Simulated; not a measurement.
# H₅OPSi: single points with varied inputs

How do the results and run time of H₅OPSi respond when the settings are drawn wide?

Method: the settings change from run to run; program: unnamed code, Gaussian basis.

### Step 1. The relaxed structure

An earlier PBE0-D4 in a triple-zeta def2 set relaxation fixed the geometry.

SMILES `[SiH3]OP`, 8 atoms, charge 0, spin multiplicity 1.

Atoms are counted from 1 here; the program's logs count them from 0.

Bond lengths: Si1–O2 1.650 Å, Si1–H4 1.486 Å, Si1–H5 1.481 Å, Si1–H6 1.486 Å, O2–P3 1.645 Å, P3–H7 1.424 Å, P3–H8 1.426 Å. Angles: O2–Si1–H4 110.4°, O2–Si1–H5 106.6°, O2–Si1–H6 110.3°, H4–Si1–H5 109.8°, H4–Si1–H6 109.2°, H5–Si1–H6 110.5°, Si1–O2–P3 128.7°, O2–P3–H7 98.0°, O2–P3–H8 98.9°, H7–P3–H8 91.9°.

### Step 2. wB97X/def2-TZVPD

Options: charge -1, multiplicity 2.

File in.yaml:

```yaml
crystal:
  periodic: [false, false, false]
  atoms:
    - {symbol: Si, position_ang: [-0.741076, 0.921482, -0.518516]}
    - {symbol: O, position_ang: [0.508234, -0.112816, -0.217256]}
    - {symbol: P, position_ang: [0.707150, -1.143408, 1.049265]}
    - {symbol: H, position_ang: [-1.873473, 0.194858, -1.148770]}
    - {symbol: H, position_ang: [-0.224601, 1.949780, -1.450840]}
    - {symbol: H, position_ang: [-1.207065, 1.550045, 0.744921]}
    - {symbol: H, position_ang: [2.123630, -1.048667, 1.160062]}
    - {symbol: H, position_ang: [0.799402, -2.368472, 0.325234]}
basis:
  gaussian: {orbitals: def2-TZVPD}
total_charge: -1
magnetization: {spin_polarized: true, initial_magnetization: 1}
hamiltonian: {xc: {name: wB97X}}
```

On the command line:

```bash
> dft run in.yaml --threads 2 --pin off --events-out ev --progress --plain --max-ram 4352MiB
```

Standard output:

```text
Functional definition: wB97X
  name "wB97X"
  cite "Chai & Head-Gordon, J. Chem. Phys. 128, 084106 (2008) doi:10.1063/1.2834918"
  cite "Becke, J. Chem. Phys. 107, 8554 (1997) doi:10.1063/1.475007"
  parameter omega = 0.3/bohr
  parameter cx = 0.157706
  parameter cx1 = 0.726479
  parameter cx2 = 1.04760
  parameter cx3 = -5.70635
  parameter cx4 = 13.2794
  parameter css1 = -4.33879
  parameter css2 = 18.2308
  parameter css3 = -31.7430
  parameter css4 = 17.2901
  parameter cos1 = 2.37031
  parameter cos2 = -11.3995
  parameter cos3 = 6.58405
  parameter cos4 = -3.78132
  # The coefficients of nought are those of the uniform gas.
  exchange = spin_sum(e_x_unif_sr(omega)*poly(b97_u_x, 1 - cx, cx1, cx2, cx3, cx4)) + cx*exact_x_sr(omega)
      + exact_x_lr(omega)
  correlation = spin_sum(e_c_pw_same_spin*poly(b97_u_same, 1, css1, css2, css3, css4))
      + integral(e_c_pw_opposite_spin*poly(b97_u_opposite, 1, cos1, cos2, cos3, cos4))
998 factors; their error is unknown
372 factors; integrals over basis functions are off by at most 7.8e-6 eV
mean field evaluation 1: about -19294.2923 eV, gradient 1.3e1 eV
mean field evaluation 2: about -19294.9798 eV, gradient 8.9e0 eV
mean field evaluation 4: about -19295.2558 eV, gradient 1.1e0 eV
mean field evaluation 8: about -19295.2920 eV, gradient 2.1e-1 eV
mean field evaluation 16: about -19295.3234 eV, gradient 1.2e-2 eV
mean field evaluation 32: about -19295.3234 eV, gradient 2.4e-5 eV
mean field -19295.32338518 eV, -709.0900555653 hartree, gradient 2.4e-5 eV, S^2 0.754173; 6 other end points of the search recorded, 0 dependent functions left out
reference -19295.32337809 eV, -709.0900553048 hartree; 22, 21 occupied and 149, 150 virtual orbitals, 998 factors
Total energy: -19295.32337809 eV, -709.0900553048 hartree
```

It took 33 s on 2 threads of AMD EPYC 7B13, shared host; peak memory 0.82 GiB.

⟨S²⟩ 0.754.

### Step 3. wPBEh/pcseg-2

Options: charge +1, multiplicity 2, the search for lower states set to full.

in.yaml, as its differences from that of step 2:

```diff
@@ -12,5 +12,6 @@
 basis:
-  gaussian: {orbitals: def2-TZVPD}
-total_charge: -1
+  gaussian: {orbitals: pcseg-2}
+total_charge: 1
 magnetization: {spin_polarized: true, initial_magnetization: 1}
-hamiltonian: {xc: {name: wB97X}}
+hamiltonian: {xc: {name: wPBEh}}
+scf: {lower_state_search: full}
```

Launched as before.

Standard output:

```text
Functional definition: wPBEh
  name "wPBEh"
  cite "Heyd, Scuseria & Ernzerhof, J. Chem. Phys. 118, 8207 (2003) doi:10.1063/1.1564060"
  cite "Krukau, Vydrov, Izmaylov & Scuseria, J. Chem. Phys. 125, 224106 (2006) doi:10.1063/1.2404663"
  cite "Heyd & Scuseria, J. Chem. Phys. 120, 7274 (2004) doi:10.1063/1.1668634"
  cite "Ernzerhof & Perdew, J. Chem. Phys. 109, 3313 (1998) doi:10.1063/1.476928"
  cite "Perdew, Burke & Ernzerhof, Phys. Rev. Lett. 77, 3865 (1996) doi:10.1103/PhysRevLett.77.3865"
  parent pbe
  parameter a = 0.25
  parameter omega = 0.11/bohr
  exchange = wpbe_x - a*pbe_x_sr(omega) + a*exact_x_sr(omega)
  correlation = pbe_c
1000 factors; their error is unknown
69 factors; integrals over basis functions are off by at most 9.3e-7 eV
mean field evaluation 1: about -19266.8347 eV, gradient 6.0e1 eV
mean field evaluation 2: about -19149.5115 eV, gradient 1.5e2 eV
mean field evaluation 4: about -19279.3538 eV, gradient 7.4e0 eV
mean field evaluation 8: about -19279.6917 eV, gradient 7.8e-2 eV
mean field evaluation 16: about -19279.7626 eV, gradient 1.3e-4 eV
mean field evaluation 32: about -19277.9369 eV, gradient 4.0e0 eV
mean field evaluation 64: about -19277.4611 eV, gradient 7.5e0 eV
mean field evaluation 96: about -19235.2186 eV, gradient 7.3e1 eV
mean field evaluation 128: about -19279.7625 eV, gradient 2.5e-2 eV
mean field -19279.76255303 eV, -708.5182055316 hartree, gradient 5.5e-5 eV, S^2 0.755244; 9 other end points of the search recorded, 0 dependent functions left out
reference -19279.76260541 eV, -708.5182074563 hartree; 21, 20 occupied and 147, 148 virtual orbitals, 1000 factors
Total energy: -19279.76260541 eV, -708.5182074563 hartree
```

It took 16 s on 2 threads of AMD EPYC 7B13, shared host; peak memory 0.57 GiB.

⟨S²⟩ 0.755.

### Step 4. revPBE0/def2-TZVPD

Options: coordinates scaled by 1.25, finite nuclei, relativity set to scalar.

File in.yaml:

```yaml
crystal:
  periodic: [false, false, false]
  atoms:
    - {symbol: Si, position_ang: [-0.926344, 1.151852, -0.648145]}
    - {symbol: O, position_ang: [0.635292, -0.141020, -0.271570]}
    - {symbol: P, position_ang: [0.883937, -1.429260, 1.311581]}
    - {symbol: H, position_ang: [-2.341841, 0.243573, -1.435962]}
    - {symbol: H, position_ang: [-0.280751, 2.437225, -1.813549]}
    - {symbol: H, position_ang: [-1.508831, 1.937556, 0.931151]}
    - {symbol: H, position_ang: [2.654538, -1.310834, 1.450077]}
    - {symbol: H, position_ang: [0.999252, -2.960590, 0.406543]}
basis:
  gaussian: {orbitals: def2-TZVPD, nuclear_model: gaussian}
hamiltonian: {xc: {name: revPBE0}, pseudopotentials: {relativity: scalar}}
output: {forces: true}
```

Same command.

Standard output:

```text
Functional definition: revPBE0
  name "revPBE0"
  cite "Zhang & Yang, Phys. Rev. Lett. 80, 890 (1998) doi:10.1103/PhysRevLett.80.890"
  cite "Adamo & Barone, J. Chem. Phys. 110, 6158 (1999) doi:10.1063/1.478522"
  cite "Perdew, Burke & Ernzerhof, Phys. Rev. Lett. 77, 3865 (1996) doi:10.1103/PhysRevLett.77.3865"
  parameter a = 0.25
  parameter kappa = 1.245
  parameter beta = 0.06672455060314922
  exchange = (1 - a)*pbe_x(kappa = kappa, mu = beta*pi^2/3) + a*exact_x
  correlation = pbe_c(beta = beta)
1027 factors; their error is unknown
mean field evaluation 1: about -19316.2110 eV, gradient 5.8e1 eV
mean field evaluation 2: about -19211.7348 eV, gradient 1.8e2 eV
mean field evaluation 4: about -19322.3382 eV, gradient 8.9e0 eV
mean field evaluation 8: about -19322.5942 eV, gradient 1.2e-1 eV
mean field evaluation 16: about -19322.6280 eV, gradient 4.6e-4 eV
mean field -19322.62804341 eV, -710.0934832475 hartree, gradient 2.7e-5 eV, S^2 0.000000; 0 other end points of the search recorded, 0 dependent functions left out
the calculation of the forces begins
reference -19322.62808876 eV, -710.0934849143 hartree; 21, 21 occupied and 150, 150 virtual orbitals, 1027 factors
Total energy: -19322.62808876 eV, -710.0934849143 hartree
Relativity: scalar
Atom 0 at    -0.926344     1.151852    -0.648145 Å, force     0.811853    -0.951289     0.601482 eV/Å
Atom 1 at     0.635292    -0.141020    -0.271570 Å, force    -2.187339     0.209897     1.701868 eV/Å
Atom 2 at     0.883937    -1.429260     1.311581 Å, force     2.312613     0.090321    -3.983003 eV/Å
Atom 3 at    -2.341841     0.243573    -1.435962 Å, force     2.453784     1.497819     1.334646 eV/Å
Atom 4 at    -0.280751     2.437225    -1.813549 Å, force    -0.987340    -2.304750     2.028690 eV/Å
Atom 5 at    -1.508831     1.937556     0.931151 Å, force     1.013020    -1.333713    -2.677100 eV/Å
Atom 6 at     2.654538    -1.310834     1.450077 Å, force    -3.287501    -0.152166    -0.512570 eV/Å
Atom 7 at     0.999252    -2.960590     0.406543 Å, force    -0.129091     2.943882     1.505988 eV/Å
Dipole moment:    -0.165406    -0.000909     0.155695 e Å
```

Wall time 3 s (2 threads of AMD EPYC 7B13, shared host).

Largest force 4.607 eV/Å, dipole 1.09 D.

### Step 5. rPW86-PBE/6-31++G**

Set apart from the defaults: high accuracy, the search for lower states set to light.

File in.yaml:

```yaml
crystal:
  periodic: [false, false, false]
  atoms:
    - {symbol: Si, position_ang: [-0.741076, 0.921482, -0.518516]}
    - {symbol: O, position_ang: [0.508234, -0.112816, -0.217256]}
    - {symbol: P, position_ang: [0.707150, -1.143408, 1.049265]}
    - {symbol: H, position_ang: [-1.873473, 0.194858, -1.148770]}
    - {symbol: H, position_ang: [-0.224601, 1.949780, -1.450840]}
    - {symbol: H, position_ang: [-1.207065, 1.550045, 0.744921]}
    - {symbol: H, position_ang: [2.123630, -1.048667, 1.160062]}
    - {symbol: H, position_ang: [0.799402, -2.368472, 0.325234]}
basis:
  gaussian: {orbitals: "6-31++G**"}
hamiltonian: {xc: {name: rPW86-PBE}}
accuracy: high
scf: {lower_state_search: light}
output: {forces: true}
```

Launched as before.

Standard output:

```text
Functional definition: rPW86-PBE
  name "rPW86-PBE"
  cite "Murray, Lee & Langreth, J. Chem. Theory Comput. 5, 2754 (2009) doi:10.1021/ct900365q"
  cite "Perdew, Burke & Ernzerhof, Phys. Rev. Lett. 77, 3865 (1996) doi:10.1103/PhysRevLett.77.3865"
  parent pbe
  exchange = rpw86_x
  correlation = pbe_c
1968 factors; integrals over basis functions are off by at most 4.1e-9 eV
mean field evaluation 1: about -19308.7024 eV, gradient 6.1e1 eV
mean field evaluation 2: about -19258.7500 eV, gradient 1.6e2 eV
mean field evaluation 4: about -19315.4464 eV, gradient 5.3e0 eV
mean field evaluation 8: about -19315.5352 eV, gradient 6.2e-2 eV
mean field evaluation 16: about -19315.5352 eV, gradient 1.1e-5 eV
mean field -19315.53520470 eV, -709.8328262328 hartree, gradient 3.7e-8 eV, S^2 0.000000; 0 other end points of the search recorded, 0 dependent functions left out
the calculation of the forces begins
reference -19315.53522146 eV, -709.8328268487 hartree; 21, 21 occupied and 74, 74 virtual orbitals, 1968 factors
Total energy: -19315.53522146 eV, -709.8328268487 hartree
Atom 0 at    -0.741076     0.921482    -0.518516 Å, force    -0.768367     0.691986    -0.253362 eV/Å
Atom 1 at     0.508234    -0.112816    -0.217256 Å, force     0.713890     0.165759    -0.870064 eV/Å
Atom 2 at     0.707150    -1.143408     1.049265 Å, force    -0.123869    -0.692486     1.284304 eV/Å
Atom 3 at    -1.873473     0.194858    -1.148770 Å, force    -0.149831    -0.073606    -0.068095 eV/Å
Atom 4 at    -0.224601     1.949780    -1.450840 Å, force     0.047034     0.108544    -0.097721 eV/Å
Atom 5 at    -1.207065     1.550045     0.744921 Å, force    -0.073654     0.080621     0.145551 eV/Å
Atom 6 at     2.123630    -1.048667     1.160062 Å, force     0.321837     0.009350     0.023592 eV/Å
Atom 7 at     0.799402    -2.368472     0.325234 Å, force     0.032960    -0.290168    -0.164205 eV/Å
Dipole moment:    -0.005088    -0.031026     0.001457 e Å
```

Run time: 9 s. Hardware: 2 threads of AMD EPYC 7B13, shared host.

Largest force 1.464 eV/Å, dipole 0.15 D.

[end of part 1 of 2]
